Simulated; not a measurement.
**Al₂ (triplet): from Hartree-Fock to the top rungs at distance Al1–Al2 = 3.488 Å, cc-pVDZ**

Aim: climb from Hartree-Fock through coupled cluster and multireference methods for Al₂ (triplet) at one geometry and basis, and see what each rung misses.

The runs use an electronic-structure code, Gaussian basis; cc-pVDZ, core rule «outside noble gas», up to 10 orbitals frozen.

To be run: UHF; CCSD(T) on ROHF; CCSD(T) on UHF; BCCD(T) on ROHF; CISD; CCSDT(Q) on ROHF; CCSDT(Q) on UHF; CISDTQ; CASSCF and MRCISD+Q, 4 electrons in 4 orbitals; CASSCF and NEVPT2, 4 electrons in 4 orbitals; CASSCF and MRCISD+Q, 6 electrons in 8 orbitals; CASSCF and NEVPT2, 6 electrons in 8 orbitals; Full CI; Full CI in the symmetry of the determinant.

22 further runs of the same task are left out: 13 that didn't finish, 9 set aside as unsound or not needed.

## (1) What is computed

The geometry derives from a PBE0/def2-TZVP stationary point (not a proven minimum). One bond is set to the value named and the two fragments are kept rigid.

2 atoms, charge 0, spin multiplicity 3.

Atoms are counted from 1 here; the program's logs count them from 0.

No contacts short enough for the rule that draws bonds.

Coordinates:

```xyz
2
Al2
Al    0.00000    0.00000    0.00000
Al    0.00000    0.00000    3.48800
```

In the tables R marks a restricted open-shell determinant and U an unrestricted one; 'pair' is the active space of 4 electrons in 4 orbitals; 'valence' is the active space of 6 electrons in 8 orbitals; energies count from the table's Hartree-Fock row.

## (2) UHF

The input, in.yaml:

```yaml
crystal:
  periodic: [false, false, false]
  atoms:
    - {symbol: Al, position_ang: [0.000000, 0.000000, 0.000000]}
    - {symbol: Al, position_ang: [0.000000, 0.000000, 3.488000]}
basis:
  gaussian: {orbitals: cc-pVDZ}
magnetization: {spin_polarized: true, initial_magnetization: 2}
hamiltonian: {xc: hf}
output: {orbitals: {seedname: orbitals}}
```

Launch:

```sh
$ dft run in.yaml --threads 1 --pin off --events-out ev --progress --plain --max-ram 2393MiB
```

The log of the run:

```text
Functional definition: HF
  name "HF"
  cite "Fock, Z. Phys. 61, 126 (1930) doi:10.1007/BF01340294"
  parent pbe
  exchange = exact_x
  correlation = 0
364 factors; integrals over basis functions are off by at most 9.5e-4 eV
mean field evaluation 1: about -13163.3700 eV, gradient 3.1e0 eV
mean field evaluation 2: about -13163.3895 eV, gradient 3.1e0 eV
mean field evaluation 4: about -13163.6702 eV, gradient 2.5e-1 eV
mean field evaluation 8: about -13163.6750 eV, gradient 1.8e-5 eV
mean field evaluation 16: about -13163.7032 eV, gradient 3.3e-1 eV
mean field evaluation 32: about -13163.7580 eV, gradient 8.7e-6 eV
mean field evaluation 64: about -13163.7194 eV, gradient 2.1e-1 eV
mean field evaluation 96: about -13163.6483 eV, gradient 4.0e-1 eV
mean field evaluation 128: about -13163.7539 eV, gradient 1.7e-1 eV
mean field evaluation 160: about -13163.1910 eV, gradient 2.0e-1 eV
mean field evaluation 192: about -13163.6750 eV, gradient 2.1e-2 eV
mean field evaluation 224: about -13163.4698 eV, gradient 3.7e-1 eV
mean field evaluation 256: about -13159.3964 eV, gradient 6.1e0 eV
mean field evaluation 288: about -13163.7580 eV, gradient 8.3e-6 eV
mean field -13163.75801605 eV, -483.7591843742 hartree, gradient 8.3e-6 eV, S^2 2.040822; 12 other end points of the search recorded, 0 dependent functions left out
reference -13163.75801605 eV, -483.7591843742 hartree; 14, 12 occupied and 22, 24 virtual orbitals, 364 factors
Total energy: -13163.75801605 eV, -483.7591843742 hartree
```

It took 1.4 s on 1 thread of Arm Neoverse V1, shared host.

From the report: ⟨S²⟩ of the determinant 2.041 (pure triplet: 2.00).

## (3) CCSD(T) on ROHF

The input, in.yaml:

```yaml
crystal:
  periodic: [false, false, false]
  atoms:
    - {symbol: Al, position_ang: [0.000000, 0.000000, 0.000000]}
    - {symbol: Al, position_ang: [0.000000, 0.000000, 3.488000]}
basis:
  gaussian: {orbitals: cc-pVDZ}
magnetization: {spin_polarized: false, initial_magnetization: 2}
correlation: {method: ccsd_t, electrons: outside_noble_gas}
output: {forces: true}
```

Launched as before.

The log of the run, shortened:

```text
Functional definition: HF
  name "HF"
  cite "Fock, Z. Phys. 61, 126 (1930) doi:10.1007/BF01340294"
  parent pbe
[...]
364 factors; integrals over basis functions are off by at most 9.5e-4 eV
[...]
mean field -13163.60365804 eV, -483.7535118218 hartree, gradient 2.0e-6 eV, S^2 2.000000; 30 other end points of the search recorded, 0 dependent functions left out
[...]
determinant -13163.60365804 eV, -483.7535118218 hartree, with singles and doubles -13166.60842448 eV, -483.8639349519 hartree
determinant -13163.56595278 eV, -483.7521261792 hartree, with singles and doubles -13166.62348382 eV, -483.8644883723 hartree
determinant -13163.30454667 eV, -483.7425196819 hartree, with singles and doubles -13166.19229042 eV, -483.8486423071 hartree
determinant -13163.02268205 eV, -483.7321613483 hartree, with singles and doubles -13165.85939658 eV, -483.8364086842 hartree
[...]
determinant -13162.88488397 eV, -483.7270973622 hartree, with singles and doubles -13166.12529070 eV, -483.8461801128 hartree
[...]
10 core orbitals not correlated: weight in the atoms' cores, before any rotation towards them, 1.000 or more for the frozen orbitals, at most 0.000 for the correlated occupied ones
reference -13163.56595278 eV, -483.7521261792 hartree; 4, 2 occupied and 22, 24 virtual orbitals, 364 factors
second order -2.14679972 eV of doubles, -0.04584462 eV of singles
cycle   1  -2.72825436 eV  change   -5.9e-1 eV  update   9.6e-2
[...]
cycle  13  -3.05669500 eV  change    7.5e-7 eV  update   4.3e-7
perturbative correction -0.14082250 eV, -0.0051751312 hartree
WARN: these amplitudes may be one of several solutions (largest doubles amplitude 0.16, level shift 0.35 eV)
[...]
Total energy: -13166.76347028 eV, -483.8696327799 hartree
Atom 0 at     0.000000     0.000000     0.000000 Å, force    -0.000000     0.000000     0.840625 eV/Å
Atom 1 at     0.000000     0.000000     3.488000 Å, force    -0.000000    -0.000000    -0.840625 eV/Å
Dipole moment:     0.000000     0.000000    -0.000000 e Å
```

Run time: 6.5 s. Hardware: 1 thread of Arm Neoverse V1, shared host.

From the report: correlation -3.1975 eV; T1 0.029; largest double amplitude 0.16. The report flags that the cluster equations may have other roots.

## (4) CCSD(T) on UHF

in.yaml: that of step 3 with these lines changed.

```diff
@@ -7,3 +7,3 @@
   gaussian: {orbitals: cc-pVDZ}
-magnetization: {spin_polarized: false, initial_magnetization: 2}
+magnetization: {spin_polarized: true, initial_magnetization: 2}
 correlation: {method: ccsd_t, electrons: outside_noble_gas}
```

Launched as before.

The log of the run, shortened:

```text
Functional definition: HF
  name "HF"
  cite "Fock, Z. Phys. 61, 126 (1930) doi:10.1007/BF01340294"
  parent pbe
[...]
364 factors; integrals over basis functions are off by at most 9.5e-4 eV
[...]
mean field -13163.75801605 eV, -483.7591843742 hartree, gradient 2.4e-6 eV, S^2 2.040822; 31 other end points of the search recorded, 0 dependent functions left out
determinant -13163.75801605 eV, -483.7591843742 hartree, with singles and doubles -13166.60511162 eV, -483.8638132066 hartree
determinant -13163.67501941 eV, -483.7561343038 hartree, with singles and doubles -13166.62981355 eV, -483.8647209857 hartree
determinant -13163.47298212 eV, -483.7487095703 hartree, with singles and doubles -13166.19498918 eV, -483.8487414847 hartree
determinant -13163.21617935 eV, -483.7392722426 hartree, with singles and doubles -13165.86749164 eV, -483.8367061723 hartree
[...]
determinant -13162.97814736 eV, -483.7305247285 hartree, with singles and doubles -13166.13038674 eV, -483.8463673889 hartree
10 core orbitals not correlated: weight in the atoms' cores, before any rotation towards them, 1.000 or more for the frozen orbitals, at most 0.000 for the correlated occupied ones
reference -13163.67501941 eV, -483.7561343038 hartree; 4, 2 occupied and 22, 24 virtual orbitals, 364 factors
second order -2.06404251 eV of doubles, -0.00000000 eV of singles
cycle   1  -2.59624559 eV  change   -5.9e-1 eV  update   9.7e-2
[...]
cycle  13  -2.95404808 eV  change    5.0e-8 eV  update   4.8e-7
perturbative correction -0.13530188 eV, -0.0049722525 hartree
WARN: these amplitudes may be one of several solutions (largest doubles amplitude 0.17, level shift 0.41 eV)
[...]
Total energy: -13166.76436937 eV, -483.8696658208 hartree
Atom 0 at     0.000000     0.000000     0.000000 Å, force    -0.000000     0.000000     0.840323 eV/Å
Atom 1 at     0.000000     0.000000     3.488000 Å, force    -0.000000     0.000000    -0.840323 eV/Å
Dipole moment:     0.000000    -0.000000    -0.000000 e Å
```

Run time: 6 s. Hardware: 1 thread of Arm Neoverse V1, shared host.

From the report: ⟨S²⟩ of the determinant 2.034 (pure triplet: 2.00); correlation -3.0893 eV; T1 0.025; largest double amplitude 0.17. The report flags that the cluster equations may have other roots.

## (5) BCCD(T) on ROHF

The input, in.yaml:

```yaml
crystal:
  periodic: [false, false, false]
  atoms:
    - {symbol: Al, position_ang: [0.000000, 0.000000, 0.000000]}
    - {symbol: Al, position_ang: [0.000000, 0.000000, 3.488000]}
basis:
  gaussian: {orbitals: cc-pVDZ}
magnetization: {spin_polarized: false, initial_magnetization: 2}
correlation: {method: bccd_t, electrons: outside_noble_gas}
```

Same command.

The log of the run, shortened:

```text
Functional definition: HF
  name "HF"
  cite "Fock, Z. Phys. 61, 126 (1930) doi:10.1007/BF01340294"
  parent pbe
[...]
364 factors; integrals over basis functions are off by at most 9.5e-4 eV
[...]
mean field -13163.60365804 eV, -483.7535118218 hartree, gradient 2.0e-6 eV, S^2 2.000000; 30 other end points of the search recorded, 0 dependent functions left out
[...]
determinant -13163.60365804 eV, -483.7535118218 hartree, with singles and doubles -13166.60842448 eV, -483.8639349519 hartree
determinant -13163.56595278 eV, -483.7521261792 hartree, with singles and doubles -13166.62348382 eV, -483.8644883723 hartree
determinant -13163.30454667 eV, -483.7425196819 hartree, with singles and doubles -13166.19229042 eV, -483.8486423071 hartree
determinant -13163.02268205 eV, -483.7321613483 hartree, with singles and doubles -13165.85939658 eV, -483.8364086842 hartree
[...]
determinant -13163.56595278 eV, -483.7521261792 hartree, with singles and doubles -13166.62264894 eV, -483.8644576913 hartree
determinant -13163.30454667 eV, -483.7425196819 hartree, with singles and doubles -13166.19391650 eV, -483.8487020646 hartree
determinant -13162.88488397 eV, -483.7270973622 hartree, with singles and doubles -13166.12529070 eV, -483.8461801128 hartree
[...]
10 core orbitals not correlated: weight in the atoms' cores, before any rotation towards them, 1.000 or more for the frozen orbitals, at most 0.000 for the correlated occupied ones
reference -13163.56595278 eV, -483.7521261792 hartree; 4, 2 occupied and 22, 24 virtual orbitals, 364 factors
second order -2.14679972 eV of doubles, -0.04584462 eV of singles
cycle   1  -3.05906423 eV  change   -2.4e-3 eV  update   5.3e-3
[...]
cycle   9  -3.05562234 eV  change    8.9e-7 eV  update   3.0e-6
perturbative correction -0.14196573 eV, -0.0052171443 hartree
WARN: these amplitudes may be one of several solutions (largest doubles amplitude 0.16, level shift 0.35 eV)
Total energy: -13166.76354085 eV, -483.8696353735 hartree
```

Run time: 5.5 s. Hardware: 1 thread of Arm Neoverse V1, shared host.

From the report: correlation -3.1976 eV; largest double amplitude 0.16. The report flags that the cluster equations may have other roots.

## (6) CISD

in.yaml: that of step 5 with these lines changed.

```diff
@@ -8,2 +8,2 @@
 magnetization: {spin_polarized: false, initial_magnetization: 2}
-correlation: {method: bccd_t, electrons: outside_noble_gas}
+correlation: {active_space: {ras: {orbitals: [2, 2, 22], electrons: 6, max_holes: 2, max_particles: 2}, fixed_orbitals: true}}
```

Launched as before.

The log of the run, shortened:

```text
Functional definition: HF
  name "HF"
  cite "Fock, Z. Phys. 61, 126 (1930) doi:10.1007/BF01340294"
  parent pbe
[...]
364 factors; integrals over basis functions are off by at most 9.5e-4 eV
[...]
mean field -13163.60365804 eV, -483.7535118218 hartree, gradient 2.0e-6 eV, S^2 2.000000; 25 other end points of the search recorded, 0 dependent functions left out
reference -13163.60365804 eV, -483.7535118218 hartree; 14, 12 occupied and 22, 24 virtual orbitals, 364 factors
state -13166.42270575 eV, -483.8571099143 hartree
Total energy: -13166.42270575 eV, -483.8571099143 hartree
```

Wall time 2 s (1 thread of Arm Neoverse V1, shared host).

From the report: 5,296 determinants.

## (7) CCSDT(Q) on ROHF

in.yaml: that of step 6 with these lines changed.

```diff
@@ -8,2 +8,2 @@
 magnetization: {spin_polarized: false, initial_magnetization: 2}
-correlation: {active_space: {ras: {orbitals: [2, 2, 22], electrons: 6, max_holes: 2, max_particles: 2}, fixed_orbitals: true}}
+correlation: {method: ccsdt_q, electrons: outside_noble_gas}
```

The command is unchanged.

The log of the run, shortened:

```text
Functional definition: HF
  name "HF"
  cite "Fock, Z. Phys. 61, 126 (1930) doi:10.1007/BF01340294"
  parent pbe
[...]
652 factors; integrals over basis functions are off by at most 1.5e-7 eV
[...]
mean field -13163.60366471 eV, -483.7535120671 hartree, gradient 2.0e-6 eV, S^2 2.000000; 29 other end points of the search recorded, 0 dependent functions left out
[...]
determinant -13163.60366471 eV, -483.7535120671 hartree, with singles and doubles -13166.60844052 eV, -483.8639355414 hartree
determinant -13163.56596014 eV, -483.7521264495 hartree, with singles and doubles -13166.62349965 eV, -483.8644889542 hartree
determinant -13163.30456696 eV, -483.7425204275 hartree, with singles and doubles -13166.19232253 eV, -483.8486434873 hartree
determinant -13163.02270536 eV, -483.7321622047 hartree, with singles and doubles -13165.85943222 eV, -483.8364099941 hartree
[...]
determinant -13163.56596014 eV, -483.7521264495 hartree, with singles and doubles -13166.62266516 eV, -483.8644582872 hartree
determinant -13163.30456696 eV, -483.7425204275 hartree, with singles and doubles -13166.19394849 eV, -483.8487032402 hartree
determinant -13162.88491896 eV, -483.7270986481 hartree, with singles and doubles -13166.12532366 eV, -483.8461813243 hartree
[...]
10 core orbitals not correlated: weight in the atoms' cores, before any rotation towards them, 1.000 or more for the frozen orbitals, at most 0.000 for the correlated occupied ones
reference -13163.56596014 eV, -483.7521264495 hartree; 4, 2 occupied and 22, 24 virtual orbitals, 652 factors
second order -2.14681674 eV of doubles, -0.04584455 eV of singles
cycle   1  -2.72826733 eV  change   -5.9e-1 eV  update   1.0e-1
[...]
cycle  17  -3.25994121 eV  change   -4.5e-7 eV  update   4.4e-7
perturbative correction -0.00948813 eV, -0.0003486825 hartree
WARN: these amplitudes may be one of several solutions (largest doubles amplitude 0.22, level shift 0.35 eV)
Total energy: -13166.83538948 eV, -483.8722757617 hartree
```

It took 11 s on 1 thread of Arm Neoverse V1, shared host.

From the report: correlation -3.2694 eV; T1 0.031; largest double amplitude 0.22. The report flags that the cluster equations may have other roots.

## (8) CCSDT(Q) on UHF

in.yaml: that of step 7 with these lines changed.

```diff
@@ -7,3 +7,3 @@
   gaussian: {orbitals: cc-pVDZ}
-magnetization: {spin_polarized: false, initial_magnetization: 2}
+magnetization: {spin_polarized: true, initial_magnetization: 2}
 correlation: {method: ccsdt_q, electrons: outside_noble_gas}
```

The command is unchanged.

The log of the run, shortened:

```text
Functional definition: HF
  name "HF"
  cite "Fock, Z. Phys. 61, 126 (1930) doi:10.1007/BF01340294"
  parent pbe
[...]
652 factors; integrals over basis functions are off by at most 1.5e-7 eV
[...]
mean field -13163.75802323 eV, -483.7591846380 hartree, gradient 2.4e-6 eV, S^2 2.040822; 32 other end points of the search recorded, 0 dependent functions left out
determinant -13163.75802323 eV, -483.7591846380 hartree, with singles and doubles -13166.60512620 eV, -483.8638137425 hartree
determinant -13163.67502674 eV, -483.7561345735 hartree, with singles and doubles -13166.62982966 eV, -483.8647215779 hartree
determinant -13163.47300338 eV, -483.7487103516 hartree, with singles and doubles -13166.19502049 eV, -483.8487426355 hartree
determinant -13163.21620379 eV, -483.7392731409 hartree, with singles and doubles -13165.86752714 eV, -483.8367074770 hartree
[...]
determinant -13163.67502674 eV, -483.7561345735 hartree, with singles and doubles -13166.62908516 eV, -483.8646942178 hartree
determinant -13163.47300338 eV, -483.7487103516 hartree, with singles and doubles -13166.19684546 eV, -483.8488097019 hartree
determinant -13162.97818553 eV, -483.7305261310 hartree, with singles and doubles -13166.13041958 eV, -483.8463685957 hartree
[...]
10 core orbitals not correlated: weight in the atoms' cores, before any rotation towards them, 1.000 or more for the frozen orbitals, at most 0.000 for the correlated occupied ones
reference -13163.67502674 eV, -483.7561345735 hartree; 4, 2 occupied and 22, 24 virtual orbitals, 652 factors
second order -2.06405922 eV of doubles, -0.00000000 eV of singles
cycle   1  -2.59625809 eV  change   -5.9e-1 eV  update   1.0e-1
[...]
cycle  18  -3.15162448 eV  change   -2.1e-7 eV  update   2.6e-7
perturbative correction -0.00921972 eV, -0.0003388183 hartree
WARN: these amplitudes may be one of several solutions (largest doubles amplitude 0.22, level shift 0.41 eV)
Total energy: -13166.83587094 eV, -483.8722934550 hartree
```

It took 11 s on 1 thread of Arm Neoverse V1, shared host.

From the report: ⟨S²⟩ of the determinant 2.034 (pure triplet: 2.00); correlation -3.1608 eV; T1 0.028; largest double amplitude 0.22. The report flags that the cluster equations may have other roots.

## (9) CISDTQ

The input, in.yaml:

```yaml
crystal:
  periodic: [false, false, false]
  atoms:
    - {symbol: Al, position_ang: [0.000000, 0.000000, 0.000000]}
    - {symbol: Al, position_ang: [0.000000, 0.000000, 3.488000]}
basis:
  gaussian: {orbitals: cc-pVDZ}
magnetization: {spin_polarized: false, initial_magnetization: 2}
correlation: {active_space: {ras: {orbitals: [2, 2, 22], electrons: 6, max_holes: 4, max_particles: 4}, fixed_orbitals: true}}
```

The command is unchanged.

The log of the run, shortened:

```text
Functional definition: HF
  name "HF"
  cite "Fock, Z. Phys. 61, 126 (1930) doi:10.1007/BF01340294"
  parent pbe
[...]
364 factors; integrals over basis functions are off by at most 9.5e-4 eV
[...]
mean field -13163.60365804 eV, -483.7535118218 hartree, gradient 2.0e-6 eV, S^2 2.000000; 25 other end points of the search recorded, 0 dependent functions left out
reference -13163.60365804 eV, -483.7535118218 hartree; 14, 12 occupied and 22, 24 virtual orbitals, 364 factors
state -13166.82088864 eV, -483.8717428656 hartree
Total energy: -13166.82088864 eV, -483.8717428656 hartree
```

It took 6 s on 1 thread of Arm Neoverse V1, shared host.

From the report: 385,672 determinants.

## (10) CASSCF and MRCISD+Q, 4 electrons in 4 orbitals

The input, in.yaml:

```yaml
crystal:
  periodic: [false, false, false]
  atoms:
    - {symbol: Al, position_ang: [0.000000, 0.000000, 0.000000]}
    - {symbol: Al, position_ang: [0.000000, 0.000000, 3.488000]}
basis:
  gaussian: {orbitals: cc-pVDZ}
magnetization: {spin_polarized: false, initial_magnetization: 2}
correlation: {method: fic_mrcisd_q, electrons: outside_noble_gas, active_space: {window: {electrons: 4, orbitals: 4}}}
```

The command is unchanged.

The log of the run, shortened:

```text
Functional definition: HF
  name "HF"
  cite "Fock, Z. Phys. 61, 126 (1930) doi:10.1007/BF01340294"
  parent pbe
[...]
364 factors; integrals over basis functions are off by at most 9.5e-4 eV
[...]
mean field -13163.60365804 eV, -483.7535118218 hartree, gradient 2.0e-6 eV, S^2 2.000000; 25 other end points of the search recorded, 0 dependent functions left out
[...]
reference -13163.56595278 eV, -483.7521261792 hartree; 14, 12 occupied and 22, 24 virtual orbitals, 364 factors
state -13163.97814011 eV, -483.7672737841 hartree
contracted CI cycle   1: correlation 0.00000000 eV, 0.0000000000 hartree, residual 7.46e0 eV
contracted CI cycle   2: correlation -2.28473537 eV, -0.0839624761 hartree, residual 1.66e0 eV
contracted CI cycle   3: correlation -2.42165525 eV, -0.0889941890 hartree, residual 6.67e-1 eV
contracted CI cycle   4: correlation -2.44618112 eV, -0.0898954980 hartree, residual 3.20e-1 eV
[...]
contracted CI cycle   6: correlation -2.47223324 eV, -0.0908528958 hartree, residual 1.09e-1 eV
contracted CI cycle   7: correlation -2.47270505 eV, -0.0908702344 hartree, residual 4.61e-2 eV
contracted CI cycle   8: correlation -2.47278940 eV, -0.0908733343 hartree, residual 1.71e-2 eV
contracted CI cycle   9: correlation -2.47280258 eV, -0.0908738185 hartree, residual 6.44e-3 eV
contracted CI cycle  10: correlation -2.47280446 eV, -0.0908738879 hartree, residual 2.47e-3 eV
contracted CI cycle  11: correlation -2.47280471 eV, -0.0908738969 hartree, residual 8.70e-4 eV
contracted CI cycle  12: correlation -2.47280474 eV, -0.0908738981 hartree, residual 3.28e-4 eV
state -13163.96945763 eV, -483.7669547089 hartree; corrected -13166.79774510 eV, -483.8708923565 hartree
state -13163.96945763 eV, -483.7669547089 hartree; corrected -13166.79774510 eV, -483.8708923565 hartree
WARN: the results are in doubt because another end's mean lies 0.009 eV lower, and its corrected mean 0.010 eV higher
Total energy: -13166.79774510 eV, -483.8708923565 hartree
In doubt: another end's mean lies 0.009 eV lower, and its corrected mean 0.010 eV higher
```

It took 5.5 s on 1 thread of Arm Neoverse V1, shared host.

From the report: 16 determinants; active occupations 1.94, 1.00, 1.00, 0.06. Mind the lines of doubt at the end of the log.

(Continued in part 2 of 2.)
